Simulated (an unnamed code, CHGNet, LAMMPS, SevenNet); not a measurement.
Ladder of methods for the elastic constant C12 of fcc Pd

Reference value: 176 GPa (measured, 0 K, extrapolated to 0 K; zero-point effects included; as tabulated in Malica and Corso (2021), arXiv:2109.00459).

Task: What do Morse jacobson2022, CHGNet 0.3.0, SevenNet-0, SevenNet-l3i5, LDA, PBE, PBEsol, r²SCAN give, and how far is each from the reference?

Result: 
```
level (code)                 value (GPa)  cell (Å³/atom)  difference (%)
---------------------------  -----------  --------------  --------------
Morse jacobson2022 (LAMMPS)          160           14.61            -9.1
CHGNet 0.3.0                         139           15.44             -21
SevenNet-0                           150           15.47           -14.8
SevenNet-l3i5                        147           15.46           -16.5
LDA (unnamed code)                         205           14.15           +16.5
PBE (unnamed code)                         152           15.33           -13.6
PBEsol (unnamed code)                      184           14.55            +4.5
r²SCAN (unnamed code)                      170           14.93            -3.4
```

Once the reference is moved by up to 3.3 % (a margin picked here for doubts on the reference and the settings, and for temperature and zero-point motion) and values within 1.7 % count as equal, the nearest can be r²SCAN (-3.4 %) or PBEsol (+4.5 %). By the same margin the farthest can be CHGNet 0.3.0 (-21 %) or LDA (+16.5 %).

The reference isn't brought to a static lattice, while the calculations are for one, so the differences are not the levels' errors alone. The crystal itself was run without spin with LDA, PBE, PBEsol, r²SCAN; a magnetic state was not tried in these runs. Each level is taken at its own relaxed cell. Cutoffs differ between the levels. The unnamed code's density-functional and Hartree–Fock values are scalar-relativistic unless marked +SOC, with PAW data made under PBE.

Empirical potentials (Morse jacobson2022) are fitted to chosen data: where that held the value shown, agreement is built in, and what lay outside the fit can be far off. Machine-learned potentials (CHGNet 0.3.0, SevenNet-0, SevenNet-l3i5) are trained on DFT data: a solid inside that data is no test of them.

Differences are worked out from the printed values.

The unnamed code is a quantum-chemistry and plane-wave program.
